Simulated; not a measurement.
According to r²SCAN (plane waves, PAW), CuAu in the L1₀ or tetragonal B2 structure (P4/mmm) relaxes to a = 2.879 Å, c = 3.504 Å. Its formation energy from the elements is -0.059 eV/atom, with no fitted shifts.

Electronic character: metallic (no gap). Gap from r²SCAN with spin–orbit coupling: none (metallic).

The bulk modulus is 158 GPa. The highest mode at Γ lies at 193 cm⁻¹. Bader charges are Cu +0.36, Au -0.36 e.

Measured, for comparison: a (Å) 2.800 [temperature not stated; as given in Niraj K. Nepal, Santosh Adhikari, Jefferson E. Bates et al., Physical review. B. (2019), arXiv:1905.09348] against 2.879; c (Å) 3.670 [temperature not stated; as given in arXiv:1607.02532] against 3.504; ΔH_f (eV/atom) -0.09 [room temperature; 320 K; as given in Niraj K. Nepal, Santosh Adhikari, Jefferson E. Bates et al., Physical review. B. (2019), arXiv:1905.09348] against -0.06. The calculation is for a static lattice.

Its axis ratio c/a = 1.22 departs by over 6 % from that of the usual cell of this phase: another minimum, or an error of the functional. The cell was relaxed with r²SCAN under the symmetry of its start; its stability against distortions is not shown here. No spin polarisation was allowed. As this level gives no gap, phonon frequencies hold no LO–TO term and depend on the k-mesh and smearing (Fermi–Dirac, 0.1 eV here). Axis ratios of metals converge slowly with the k-mesh, so a and c are less sure than the volume. The references are the lowest solids computed at this level, not always the standard phases. Spin–orbit coupling is left out wherever it is not named.

Potentials: the earlier of the program's two PAW sets. The files were generated under PBE; for other functionals the program regenerates the frozen cores, and for LDA and PBEsol the local potential too.
